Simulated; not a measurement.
Direct gap at Γ of fluorite CaF2: levels of theory against measurement

Reference value: 12.1 eV (measured, temperature not stated, no zero-point or thermal correction; as tabulated in Cadelano and Cappellini (2011), arXiv:1107.5962).

```csv
level (code),value (eV)
LDA,…
PBE,7.55
RPBE,7.89
r²SCAN,8.21
B3LYP (VWN-RPA form),9.89
r²SCANh,9.23
Hartree–Fock,19.26
G0W0@PBE,…
G0W0@PBEsol,…
```

Question: Complete the blanks.

Answer: 
- LDA, value (eV): 7.18
- G0W0@PBE, value (eV): 11.30
- G0W0@PBEsol, value (eV): 11.34

Differences against the reference: LDA -4.92 eV, PBE -4.55 eV, RPBE -4.21 eV, r²SCAN -3.89 eV, B3LYP (VWN-RPA form) -2.21 eV, r²SCANh -2.87 eV, Hartree–Fock +7.16 eV, G0W0@PBE -0.80 eV, G0W0@PBEsol -0.76 eV.

Once the reference is moved by up to 0.85 eV (a margin picked here for doubts on the reference and the settings, and for temperature and zero-point motion) and values within 0.03 eV count as equal, the nearest can be G0W0@PBEsol (-0.76 eV) or G0W0@PBE (-0.80 eV). Among them Hartree–Fock (+7.16 eV) misses by most.

Density-functional gaps are differences of (generalised) Kohn–Sham levels of a static lattice; semilocal ones lie below quasiparticle gaps as a rule. Measured gaps hold zero-point and thermal shifts unless a correction is named.  Values are at the measured cell. Cutoffs and k meshes differ between the levels. The program's density-functional and Hartree–Fock values are scalar-relativistic unless marked +SOC, with PAW data made under PBE.

Differences are worked out from the printed values.
